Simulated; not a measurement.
Antifluorite Mg2Si was calculated with r²SCAN0 (PAW).

Run with plane-wave cutoff 520 eV, 8×8×8 k mesh, Fermi–Dirac smearing 0.01 eV, scalar-relativistic PAW data made under PBE.

Energies at three volumes about the minimum:

```tsv
V (Å³/atom)	E − E_lowest (meV/atom)
20.533	2.54
21.197	0.00
21.586	2.13
```

**Question.** Fit a parabola by hand: where is the minimum, what lattice constant follows, and what is the bulk modulus?

**Answer.** Slopes: (0.00 − 2.54)/(21.197 − 20.533) = -3.825 and (2.13 − 0.00)/(21.586 − 21.197) = 5.476 meV/Å³. Curvature E″ = 2 × (5.476 − (-3.825))/(21.586 − 20.533) = 17.666 meV/Å⁶. From the middle of the first interval, the slope vanishes at V0 = 20.8650 − (-3.825)/17.666 = 21.082 Å³/atom. B = V0 E″ = 21.082 × 17.666 meV/Å³ × 0.1602 GPa per meV/Å³ = 59.7 GPa. With 12 atoms in the cube, a = (12 × 21.082)^(1/3) = 6.325 Å. The full Birch–Murnaghan fit to all volumes gives V0 = 21.070 Å³/atom and B0 = 60.2 GPa.

Measured, for comparison: bulk modulus 55 GPa (temperature not stated, no zero-point or thermal correction, our sources range from 47.0 to 55.0; as tabulated in Råsander and Moram (2015), arXiv:1505.02379). Computed (rounded) less measured: bulk modulus not scored (sources differ). A static lattice is as a rule a little smaller and stiffer than an uncorrected measurement, which narrows the difference in the bulk modulus and would widen misses of the other sign.
